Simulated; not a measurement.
# CH3B (triplet): one geometry, many settings at distance B1–C2 = 4.115 Å, part 2 of 2

Gaussian basis; the settings change from run to run. Earlier steps stand in the parts before.

### 6 BCCD(T) on UHF/cc-pVDZ

Input file in.yaml:

```yaml
crystal:
  periodic: [false, false, false]
  atoms:
    - {symbol: B, position_ang: [0.000000, -0.387194, 2.217723]}
    - {symbol: C, position_ang: [0.000000, 0.254770, -1.846894]}
    - {symbol: H, position_ang: [0.000000, 0.423314, 3.093993]}
    - {symbol: H, position_ang: [0.000000, 1.248069, -2.299580]}
    - {symbol: H, position_ang: [0.000000, -0.554258, -2.573604]}
basis:
  gaussian: {orbitals: cc-pVDZ}
magnetization: {spin_polarized: true, initial_magnetization: 2}
hamiltonian: {pseudopotentials: {relativity: none}}
correlation: {method: bccd_t, electrons: all, diis_vectors: 2}
accuracy: high
scf: {omitted_lower_state_checks: [cluster_reference]}
output: {forces: true}
```

Command:

```
$ dft run in.yaml --threads 1 --pin off --events-out ev --progress --plain --max-ram 2393MiB
```

Log:

```text
Functional definition: HF
  name "HF"
  cite "Fock, Z. Phys. 61, 126 (1930) doi:10.1007/BF01340294"
  parent pbe
  exchange = exact_x
  correlation = 0
these checks for a lower state are left out or cut short: cluster_reference
846 factors; integrals over basis functions are off by at most 5.1e-9 eV
mean field evaluation 1: about -1733.7878 eV, gradient 2.0e1 eV
mean field evaluation 2: about -1733.7879 eV, gradient 2.0e1 eV
mean field evaluation 4: about -1736.4171 eV, gradient 1.2e1 eV
mean field evaluation 8: about -1742.6380 eV, gradient 3.0e0 eV
mean field evaluation 16: about -1742.9500 eV, gradient 1.9e-2 eV
mean field evaluation 32: about -1742.3637 eV, gradient 4.0e0 eV
mean field evaluation 64: about -1736.8040 eV, gradient 2.3e0 eV
mean field evaluation 96: about -1742.9333 eV, gradient 8.3e-9 eV
mean field evaluation 128: about -1702.0183 eV, gradient 4.5e1 eV
mean field evaluation 160: about -1742.7621 eV, gradient 9.4e-8 eV
mean field evaluation 192: about -1742.9464 eV, gradient 3.3e-2 eV
mean field -1742.94998073 eV, -64.0522303780 hartree, gradient 6.1e-8 eV, S^2 2.489999; 9 other end points of the search recorded, 0 dependent functions left out
reference -1742.94998073 eV, -64.0522303780 hartree; 8, 6 occupied and 35, 37 virtual orbitals, 846 factors
second order -3.96135781 eV of doubles, -0.00000000 eV of singles
cycle   1  -4.74554022 eV  change   -7.8e-1 eV  update   6.9e-2
cycle   2  -5.07934946 eV  change   -3.3e-1 eV  update   4.2e-2
cycle   3  -5.18704305 eV  change   -1.1e-1 eV  update   3.2e-2
cycle   4  -5.25502727 eV  change   -6.8e-2 eV  update   2.6e-2
cycle   5  -5.36370479 eV  change   -1.1e-1 eV  update   2.2e-2
cycle   6  -5.37049074 eV  change   -6.8e-3 eV  update   1.7e-2
cycle   7  -5.38974212 eV  change   -1.9e-2 eV  update   1.2e-2
cycle   8  -5.38885003 eV  change    8.9e-4 eV  update   7.6e-3
cycle   9  -5.36402552 eV  change    2.5e-2 eV  update   5.8e-3
cycle  10  -5.35590387 eV  change    8.1e-3 eV  update   2.9e-3
cycle  11  -5.35469521 eV  change    1.2e-3 eV  update   1.3e-3
cycle  12  -5.35423868 eV  change    4.6e-4 eV  update   6.5e-4
cycle  13  -5.35439082 eV  change   -1.5e-4 eV  update   3.9e-4
cycle  14  -5.35453259 eV  change   -1.4e-4 eV  update   3.0e-4
cycle  15  -5.35462936 eV  change   -9.7e-5 eV  update   2.5e-4
cycle  16  -5.35470353 eV  change   -7.4e-5 eV  update   2.2e-4
cycle  17  -5.35482523 eV  change   -1.2e-4 eV  update   1.9e-4
cycle  18  -5.35497188 eV  change   -1.5e-4 eV  update   1.7e-4
cycle  19  -5.35508503 eV  change   -1.1e-4 eV  update   1.3e-4
cycle  20  -5.35516875 eV  change   -8.4e-5 eV  update   9.8e-5
cycle  21  -5.35519548 eV  change   -2.7e-5 eV  update   6.7e-5
cycle  22  -5.35518889 eV  change    6.6e-6 eV  update   4.8e-5
cycle  23  -5.35517590 eV  change    1.3e-5 eV  update   3.7e-5
cycle  24  -5.35516565 eV  change    1.0e-5 eV  update   3.1e-5
cycle  25  -5.35515770 eV  change    7.9e-6 eV  update   2.7e-5
cycle  26  -5.35515031 eV  change    7.4e-6 eV  update   2.4e-5
cycle  27  -5.35514759 eV  change    2.7e-6 eV  update   2.1e-5
cycle  28  -5.35514756 eV  change    3.6e-8 eV  update   1.8e-5
cycle  29  -5.35514919 eV  change   -1.6e-6 eV  update   1.6e-5
cycle  30  -5.35515080 eV  change   -1.6e-6 eV  update   1.4e-5
cycle  31  -5.35515150 eV  change   -7.0e-7 eV  update   1.2e-5
cycle  32  -5.35515104 eV  change    4.5e-7 eV  update   1.1e-5
cycle  33  -5.35514915 eV  change    1.9e-6 eV  update   1.0e-5
cycle  34  -5.35514628 eV  change    2.9e-6 eV  update   9.0e-6
cycle  35  -5.35514219 eV  change    4.1e-6 eV  update   7.8e-6
cycle  36  -5.35513793 eV  change    4.3e-6 eV  update   6.5e-6
cycle  37  -5.35513477 eV  change    3.2e-6 eV  update   5.5e-6
cycle  38  -5.35513231 eV  change    2.5e-6 eV  update   4.8e-6
cycle  39  -5.35513064 eV  change    1.7e-6 eV  update   4.2e-6
cycle  40  -5.35512981 eV  change    8.3e-7 eV  update   3.7e-6
cycle  41  -5.35512934 eV  change    4.7e-7 eV  update   3.3e-6
cycle  42  -5.35512952 eV  change   -1.8e-7 eV  update   3.0e-6
cycle  43  -5.35513017 eV  change   -6.5e-7 eV  update   2.7e-6
cycle  44  -5.35513053 eV  change   -3.6e-7 eV  update   2.5e-6
cycle  45  -5.35513126 eV  change   -7.3e-7 eV  update   2.3e-6
cycle  46  -5.35513093 eV  change    3.2e-7 eV  update   2.1e-6
cycle  47  -5.35513120 eV  change   -2.6e-7 eV  update   2.0e-6
cycle  48  -5.35513261 eV  change   -1.4e-6 eV  update   1.7e-6
cycle  49  -5.35513304 eV  change   -4.3e-7 eV  update   8.3e-7
cycle  50  -5.35513397 eV  change   -9.3e-7 eV  update   7.3e-7
cycle  51  -5.35513423 eV  change   -2.6e-7 eV  update   4.2e-7
cycle  52  -5.35513439 eV  change   -1.6e-7 eV  update   2.9e-7
cycle  53  -5.35513436 eV  change    2.5e-8 eV  update   2.0e-7
cycle  54  -5.35513432 eV  change    4.6e-8 eV  update   1.7e-7
cycle  55  -5.35513429 eV  change    2.6e-8 eV  update   1.4e-7
cycle  56  -5.35513427 eV  change    2.2e-8 eV  update   1.3e-7
cycle  57  -5.35513425 eV  change    2.0e-8 eV  update   1.2e-7
cycle  58  -5.35513424 eV  change    1.1e-8 eV  update   1.1e-7
cycle  59  -5.35513422 eV  change    2.0e-8 eV  update   9.7e-8
cycle  60  -5.35513419 eV  change    2.6e-8 eV  update   8.2e-8
cycle  61  -5.35513417 eV  change    2.4e-8 eV  update   7.0e-8
cycle  62  -5.35513414 eV  change    2.7e-8 eV  update   6.1e-8
cycle  63  -5.35513410 eV  change    3.7e-8 eV  update   5.2e-8
cycle  64  -5.35513409 eV  change    1.8e-8 eV  update   4.1e-8
cycle  65  -5.35513407 eV  change    1.4e-8 eV  update   3.5e-8
cycle  66  -5.35513406 eV  change    8.8e-9 eV  update   3.1e-8
cycle  67  -5.35513406 eV  change    3.8e-9 eV  update   2.8e-8
cycle  68  -5.35513406 eV  change   5.3e-11 eV  update   2.4e-8
cycle  69  -5.35513406 eV  change   1.9e-10 eV  update   2.1e-8
cycle  70  -5.35513406 eV  change   -2.0e-9 eV  update   1.9e-8
cycle  71  -5.35513407 eV  change   -5.4e-9 eV  update   1.8e-8
cycle  72  -5.35513407 eV  change   -6.8e-9 eV  update   1.6e-8
cycle  73  -5.35513408 eV  change   -5.5e-9 eV  update   1.3e-8
cycle  74  -5.35513408 eV  change   -4.0e-9 eV  update   1.1e-8
cycle  75  -5.35513409 eV  change   -5.6e-9 eV  update   1.0e-8
cycle  76  -5.35513409 eV  change   -4.1e-9 eV  update   8.5e-9
cycle  77  -5.35513409 eV  change   -2.6e-9 eV  update   7.0e-9
cycle  78  -5.35513410 eV  change   -2.2e-9 eV  update   6.1e-9
cycle  79  -5.35513410 eV  change  -9.6e-10 eV  update   5.3e-9
cycle  80  -5.35513410 eV  change  -2.3e-10 eV  update   4.8e-9
cycle  81  -5.35513410 eV  change  -9.6e-11 eV  update   4.1e-9
cycle  82  -5.35513410 eV  change   1.7e-10 eV  update   3.6e-9
cycle  83  -5.35513410 eV  change   3.6e-10 eV  update   3.2e-9
cycle  84  -5.35513410 eV  change    1.2e-9 eV  update   3.0e-9
cycle  85  -5.35513410 eV  change   8.7e-10 eV  update   2.5e-9
cycle  86  -5.35513409 eV  change   8.5e-10 eV  update   2.2e-9
cycle  87  -5.35513409 eV  change   7.7e-10 eV  update   2.0e-9
cycle  88  -5.35513409 eV  change   9.9e-10 eV  update   1.7e-9
cycle  89  -5.35513409 eV  change   5.9e-10 eV  update   1.4e-9
cycle  90  -5.35513409 eV  change   5.6e-10 eV  update   1.2e-9
perturbative correction -0.08953750 eV, -0.0032904425 hartree
the calculation of the forces begins
Total energy: -1748.39465233 eV, -64.2523183685 hartree
Atom 0 at     0.000000    -0.387194     2.217723 Å, force    -0.000000    -0.945714    -0.984894 eV/Å
Atom 1 at     0.000000     0.254770    -1.846894 Å, force     0.000000     0.288728    -1.054620 eV/Å
Atom 2 at     0.000000     0.423314     3.093993 Å, force     0.000000     0.937023     0.982365 eV/Å
Atom 3 at     0.000000     1.248069    -2.299580 Å, force    -0.000000     0.740296     0.693299 eV/Å
Atom 4 at     0.000000    -0.554258    -2.573604 Å, force    -0.000000    -1.020333     0.363850 eV/Å
Dipole moment:     0.000000     0.206912     0.069293 e Å
Checks for a lower state left out: cluster_reference
```

It took 30 s on 1 thread of Arm Neoverse V2, shared host; peak memory 0.35 GiB.

From the report: ⟨S²⟩ of the determinant 2.490 (pure triplet: 2.00); correlation -5.4447 eV; largest double amplitude 0.12.

### 7 The runs in one table

| level | correlated | functions | energy (eV) | time |
| --- | --- | --- | --- | --- |
| CISD/cc-pVDZ | valence | 43 | -1747.7848 | 2.4 s |
| CCSD(T) on ROHF/cc-pVDZ | outside noble gas | 43 | -1748.3096 | 1.9 s |
| CCSD(T) on UHF/6-31++G** | outside noble gas | 56 | -1748.2738 | 9 s |
| BCCD(T) on UHF/def2-mTZVP (beside a point charge) | all | 47 | -1749.5277 | 21 s |
| BCCD(T) on UHF/cc-pVDZ | all | 43 | -1748.3947 | 30 s |

### 8 What came out

The summary covers parts 1 to 2.

```
quantity                           value
    runs                               5
quickest  CCSD(T) on ROHF/cc-pVDZ, 1.9 s
 slowest    BCCD(T) on UHF/cc-pVDZ, 30 s
```

**Reading.** Total energies in different bases, with other cores or another treatment of relativity can't be set against each other. BCCD(T) on UHF/cc-pVDZ took 16 times as long as CCSD(T) on ROHF/cc-pVDZ; the jobs differ in more than the method.
